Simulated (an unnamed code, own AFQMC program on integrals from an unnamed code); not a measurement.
# BSiH3 (singlet): AFQMC on the coupled-cluster ladder at scale of all distances = 1.735, cc-pVDZ, part 2 of 2

unnamed code, Gaussian basis, and an in-house AFQMC program on its integrals; all values are calculated; cc-pVDZ, frozen cores. Earlier steps stand in the parts before.

**13. CCSD(T) on UHF**

Contents of in.yaml:

```yaml
crystal:
  periodic: [false, false, false]
  atoms:
    - {symbol: Si, position_ang: [-0.888641, -0.007682, 0.000750]}
    - {symbol: B, position_ang: [2.804289, 0.024242, -0.002366]}
    - {symbol: H, position_ang: [-1.793357, 2.416707, 0.005077]}
    - {symbol: H, position_ang: [-1.760022, -1.234421, 2.105981]}
    - {symbol: H, position_ang: [-1.763630, -1.228249, -2.106572]}
basis:
  gaussian: {orbitals: cc-pVDZ}
magnetization: {spin_polarized: true, initial_magnetization: 0}
correlation: {method: ccsd_t, electrons: outside_noble_gas, hamiltonian_folder: ham}
```

Started as:

```sh
dft run in.yaml --threads 1 --pin off --events-out ev --progress --plain --max-ram 1382MiB
```

Output, shortened:

```text
Functional definition: HF
  name "HF"
  cite "Fock, Z. Phys. 61, 126 (1930) doi:10.1007/BF01340294"
  parent pbe
[...]
450 factors; integrals over basis functions are off by at most 9.2e-4 eV
[...]
mean field -8569.00813068 eV, -314.9052405202 hartree, gradient 2.1e-6 eV, S^2 2.401659; 41 other end points of the search recorded, 0 dependent functions left out
determinant -8569.00813068 eV, -314.9052405202 hartree, with singles and doubles -8573.31302024 eV, -315.0634422936 hartree
determinant -8568.81645702 eV, -314.8981966432 hartree, with singles and doubles -8573.11225833 eV, -315.0560644296 hartree
determinant -8568.77948203 eV, -314.8968378374 hartree, with singles and doubles -8572.93228440 eV, -315.0494505096 hartree
determinant -8568.69940082 eV, -314.8938949070 hartree, with singles and doubles -8573.13868192 eV, -315.0570354786 hartree
[...]
determinant -8568.69940082 eV, -314.8938949070 hartree, with singles and doubles -8573.32847288 eV, -315.0640101676 hartree
determinant -8567.12742538 eV, -314.8361258753 hartree, with singles and doubles -8573.13699894 eV, -315.0569736302 hartree
6 core orbitals not correlated: weight in the atoms' cores, before any rotation towards them, 1.000 or more for the frozen orbitals, at most 0.000 for the correlated occupied ones
reference -8568.69940082 eV, -314.8938949070 hartree; 5, 5 occupied and 36, 36 virtual orbitals, 450 factors
second order -2.48335396 eV of doubles, -0.00000000 eV of singles
cycle   1  -4.62907397 eV  change   -1.9e-6 eV  update   7.9e-6
[...]
cycle   4  -4.62909660 eV  change   -9.1e-6 eV  update   5.8e-6
perturbative correction -0.31263642 eV, -0.0114891765 hartree
WARN: the results are in doubt because among natural orbitals full CI differs from the method by -0.103 eV
Total energy: -8573.64113384 eV, -315.0755002459 hartree
In doubt: among natural orbitals full CI differs from the method by -0.103 eV
```

Wall time 16 s (1 thread of Intel Xeon 6975P-C (Granite Rapids), shared host).

From the report: ⟨S²⟩ of the determinant 2.428 (pure singlet: 0.00); correlation -4.9417 eV; T1 0.126; largest double amplitude 0.22. The determinant is far from a pure spin state, so its energy mixes those of several spin states (harmless only where they are near-degenerate, as at dissociation). The program marks this result as in doubt; its last lines say why.

This run also writes the integrals to the folder ham.

**14. CCSDT(Q) on UHF**

Edit in.yaml of step 13 so:

```diff
@@ -11,2 +11,2 @@
 magnetization: {spin_polarized: true, initial_magnetization: 0}
-correlation: {method: ccsd_t, electrons: outside_noble_gas, hamiltonian_folder: ham}
+correlation: {method: ccsdt_q, electrons: outside_noble_gas}
```

Launched as before.

Output, shortened:

```text
Functional definition: HF
  name "HF"
  cite "Fock, Z. Phys. 61, 126 (1930) doi:10.1007/BF01340294"
  parent pbe
[...]
846 factors; integrals over basis functions are off by at most 1.7e-7 eV
[...]
mean field -8569.00816644 eV, -314.9052418342 hartree, gradient 4.8e-6 eV, S^2 2.401663; 40 other end points of the search recorded, 0 dependent functions left out
determinant -8569.00816644 eV, -314.9052418342 hartree, with singles and doubles -8573.31306137 eV, -315.0634438051 hartree
determinant -8568.81650620 eV, -314.8981984504 hartree, with singles and doubles -8573.11230910 eV, -315.0560662952 hartree
determinant -8568.77951302 eV, -314.8968389761 hartree, with singles and doubles -8572.93232170 eV, -315.0494518803 hartree
determinant -8568.69944661 eV, -314.8938965897 hartree, with singles and doubles -8573.13871595 eV, -315.0570367291 hartree
[...]
determinant -8568.77951302 eV, -314.8968389761 hartree, with singles and doubles -8573.10101713 eV, -315.0556513230 hartree
determinant -8568.69944661 eV, -314.8938965897 hartree, with singles and doubles -8573.32850080 eV, -315.0640111938 hartree
determinant -8567.12744090 eV, -314.8361264456 hartree, with singles and doubles -8573.13704615 eV, -315.0569753650 hartree
6 core orbitals not correlated: weight in the atoms' cores, before any rotation towards them, 1.000 or more for the frozen orbitals, at most 0.000 for the correlated occupied ones
reference -8568.69944661 eV, -314.8938965897 hartree; 5, 5 occupied and 36, 36 virtual orbitals, 846 factors
second order -2.48337215 eV of doubles, -0.00000000 eV of singles
cycle   1  -3.25665170 eV  change   -7.7e-1 eV  update   1.1e-1
[...]
cycle   2  -5.20807356 eV  change   -1.5e-8 eV  update   1.7e-7
perturbative correction -0.07969830 eV, -0.0029288585 hartree
Total energy: -8573.98721847 eV, -315.0882186215 hartree
```

Run time: 75 s. Hardware: 1 thread of Intel Xeon 6975P-C (Granite Rapids), shared host; peak memory 0.53 GiB.

From the report: ⟨S²⟩ of the determinant 2.428 (pure singlet: 0.00); correlation -5.2878 eV; T1 0.175; largest double amplitude 0.35. The determinant is far from a pure spin state, so its energy mixes those of several spin states (harmless only where they are near-degenerate, as at dissociation).

**15. Phaseless AFQMC, CISD trial on UHF**

It reads the integrals that the CCSD(T) run on this determinant wrote.

Started as:

```sh
afqmc ham --method phaseless --trial cisd --walkers 60 --populations 1 --least-time 40 --time-step 0.005 --steps-per-block 50 --equilibration-blocks 40 --max-blocks 300 --target-error 0.00076 --factor-cut 1e-05 --start spin_pure --seed 8379 --release-times 0.24,0.51,0.99,1.62,2.4 --release-step 0.03 --release-every 4 --taylor-order 6
```

Output:

```text
orbitals 41  electrons 5 5  factors 252 of 450
reference energy -314.89389491 Eh
CCSD correlation -0.17011513 Eh in 34 cycles, weight of the determinant in the CISD state 0.5017
energy of the start -314.981810 Eh
 block  time / (1/Eh)  mean weight  energy / Eh
     1     0.250  1.0005  -315.005506
     2     0.500  0.9994  -315.018227
     3     0.750  1.0011  -315.033411
     4     1.000  1.0000  -315.040249
     5     1.250  0.9999  -315.048610
     6     1.500  0.9998  -315.053064
     7     1.750  0.9996  -315.058623
     8     2.000  0.9990  -315.068132
     9     2.250  1.0015  -315.063533
    10     2.500  1.0006  -315.069755
    17     4.250  0.9985  -315.073654
    25     6.250  1.0015  -315.065298
    33     8.250  1.0010  -315.073437
    41    10.250  0.9994  -315.073355
    49    12.250  1.0004  -315.088604
    57    14.250  0.9983  -315.062004
    65    16.250  0.9977  -315.069817
    73    18.250  0.9973  -315.069668
    81    20.250  0.9997  -315.096941
    89    22.250  1.0007  -315.080159
    97    24.250  0.9992  -315.077736
   105    26.250  1.0025  -315.073111
   113    28.250  0.9958  -315.060439
   121    30.250  1.0006  -315.072096
   129    32.250  1.0016  -315.075405
   137    34.250  0.9965  -315.060473
   145    36.250  0.9983  -315.075789
   153    38.250  1.0008  -315.081180
   161    40.250  0.9957  -315.062849
   169    42.250  1.0037  -315.065820
   177    44.250  0.9992  -315.063257
   185    46.250  0.9984  -315.071248
   193    48.250  1.0023  -315.099732
   201    50.250  1.0004  -315.071139
   209    52.250  0.9991  -315.086049
   217    54.250  0.9987  -315.074727
   225    56.250  1.0022  -315.087168
   233    58.250  1.0010  -315.081837
   241    60.250  0.9999  -315.073063
   249    62.250  0.9987  -315.093004
   257    64.250  0.9989  -315.112991
   265    66.250  1.0007  -315.085677
   273    68.250  1.0005  -315.079201
   281    70.250  1.0018  -315.088200
   289    72.250  1.0005  -315.078024
   297    74.250  1.0015  -315.068370
   305    76.250  0.9991  -315.091597
   313    78.250  0.9987  -315.073875
   321    80.250  0.9987  -315.079857
   329    82.250  1.0017  -315.084683
   337    84.250  0.9997  -315.072199
blocks merged  error / Eh  count
     1  0.000558  300
     2  0.000714  150
     4  0.000887  75
     8  0.001061  37
    16  0.001043  18
    32  0.001216  9
released: time / (1/Eh)  energy / Eh  error  mean overlap
  0.24  -315.078908  0.001444  0.9902
  0.51  -315.079414  0.001351  0.9955
  0.99  -315.081847  0.001469  0.9895
  1.62  -315.081290  0.001720  0.9969
  2.40  -315.082067  0.002536  0.9969
energy -315.076951 +/- 0.001061 Eh
```

Energy -8573.6806 ± 0.0289 eV. Caveats: constraint bias not in the error; large difference.

**16. Phaseless AFQMC, single-determinant trial on UHF**

It reads the integrals that the CCSD(T) run on this determinant wrote.

Started as:

```sh
afqmc ham --method phaseless --trial hf --walkers 120 --populations 1 --least-time 40 --time-step 0.005 --steps-per-block 20 --equilibration-blocks 160 --max-blocks 600 --target-error 0.00228 --factor-cut 1e-05 --start spin_pure --seed 4843 --taylor-order 6
```

Output:

```text
orbitals 41  electrons 5 5  factors 252 of 450
reference energy -314.89389491 Eh
CCSD correlation -0.17011513 Eh in 34 cycles, weight of the determinant in the CISD state 0.5017
energy of the start -314.916816 Eh
 block  time / (1/Eh)  mean weight  energy / Eh
     1     0.100  1.0008  -314.934859
     2     0.200  1.0000  -314.950615
     3     0.300  1.0007  -314.964289
     4     0.400  0.9998  -314.972931
     5     0.500  1.0003  -314.982484
     6     0.600  0.9999  -314.994725
     7     0.700  1.0014  -315.006967
     8     0.800  1.0011  -315.012385
     9     0.900  1.0014  -315.021421
    10     1.000  0.9999  -315.026231
    15     1.500  1.0005  -315.048066
    29     2.900  1.0002  -315.057268
    43     4.300  1.0001  -315.076152
    57     5.700  0.9990  -315.072029
    71     7.100  1.0002  -315.084768
    85     8.500  0.9993  -315.078925
    99     9.900  0.9996  -315.068840
   113    11.300  0.9998  -315.063840
   127    12.700  0.9938  -315.064711
   141    14.100  1.0009  -315.083450
   155    15.500  1.0024  -315.080146
   169    16.900  0.9998  -315.064334
   183    18.300  1.0019  -315.090738
   197    19.700  1.0001  -315.078054
   211    21.100  1.0005  -315.061422
   225    22.500  0.9990  -315.070560
   239    23.900  1.0006  -315.085196
   253    25.300  0.9999  -315.082570
   267    26.700  1.0013  -315.069148
   281    28.100  1.0005  -315.071263
   295    29.500  1.0003  -315.065573
   309    30.900  1.0013  -315.065553
   323    32.300  1.0002  -315.065979
   337    33.700  0.9998  -315.069105
   351    35.100  1.0004  -315.087675
   365    36.500  1.0006  -315.069487
   379    37.900  1.0008  -315.076574
   393    39.300  1.0008  -315.082526
   407    40.700  1.0007  -315.073938
   421    42.100  1.0015  -315.077771
   435    43.500  0.9921  -315.063303
   449    44.900  0.9995  -315.064340
   463    46.300  1.0009  -315.084526
   477    47.700  1.0001  -315.068132
   491    49.100  1.0000  -315.067109
   505    50.500  1.0006  -315.092479
   519    51.900  0.9994  -315.061354
   533    53.300  1.0001  -315.071545
   547    54.700  0.9999  -315.067250
blocks merged  error / Eh  count
     1  0.000537  400
     2  0.000709  200
     4  0.000940  100
     8  0.001187  50
    16  0.001437  25
    32  0.001876  12
energy -315.075909 +/- 0.001437 Eh
```

Energy -8573.6523 ± 0.0391 eV. Caveats: constraint bias not in the error; large difference. The error still grows with block length (0.0323 to 0.0511 eV), so the bar may be too small.

**17. AFQMC on the ladder**

On the RHF determinant, counted from CCSDT(Q) (a yardstick, not exact):

| level | energy (eV) | from CCSDT(Q) (kcal/mol) | statistical error (kcal/mol) |
| --- | --- | --- | --- |
| HF | -8565.0799 | +206.58 |  |
| MP2 | -8570.4812 | +82.02 |  |
| CCSD | -8572.9207 | +25.77 |  |
| CCSD(T) | -8573.7897 | +5.73 |  |
| CCSDT(Q) | -8574.0380 | 0.00 |  |
| Phaseless AFQMC, CISD trial, step 0.005, 60 walkers | -8573.3055 | +16.89 | 1.02 |

On the UHF determinant, counted from CCSDT(Q) (a yardstick, not exact):

| level | energy (eV) | from CCSDT(Q) (kcal/mol) | statistical error (kcal/mol) |
| --- | --- | --- | --- |
| HF | -8568.6994 | +121.94 |  |
| MP2 | -8571.1828 | +64.67 |  |
| CCSD | -8573.3285 | +15.19 |  |
| CCSD(T) | -8573.6411 | +7.98 |  |
| CCSDT(Q) | -8573.9872 | 0.00 |  |
| Phaseless AFQMC, CISD trial, step 0.005, 60 walkers | -8573.6806 | +7.07 | 0.67 |
| Phaseless AFQMC, single-determinant trial, step 0.005, 120 walkers | -8573.6523 | +7.72 | 0.90 |

The functionals' totals stand on their own zeros and serve differences with other points: PBE -8583.352 eV; r2SCAN -8587.173 eV; PBE0 -8583.806 eV; B3LYP -8589.427 eV; wB97M-V -8586.780 eV; B2PLYP -8583.820 eV.

**18. Results**

What follows sums up all 2 parts.

| quantity | value |
| --- | --- |
| CCSD(T) on RHF from CCSDT(Q) | +5.73 kcal/mol |
| Phaseless AFQMC, CISD trial on RHF from CCSDT(Q) | +16.89 ± 1.02 kcal/mol |
| CCSD(T) on UHF from CCSDT(Q) | +7.98 kcal/mol |
| Phaseless AFQMC, CISD trial on UHF from CCSDT(Q) | +7.07 ± 0.67 kcal/mol |
| Phaseless AFQMC, single-determinant trial on UHF from CCSDT(Q) | +7.72 ± 0.90 kcal/mol |

**Reading.** On RHF the phaseless walk with the CISD trial lies +16.89 kcal/mol from CCSDT(Q), 17 times its error bar. On UHF the phaseless walk with the CISD trial lies +7.07 kcal/mol from CCSDT(Q), 11 times its error bar. Error bars are statistical and leave out the constraint, the time step and what remains of the start.
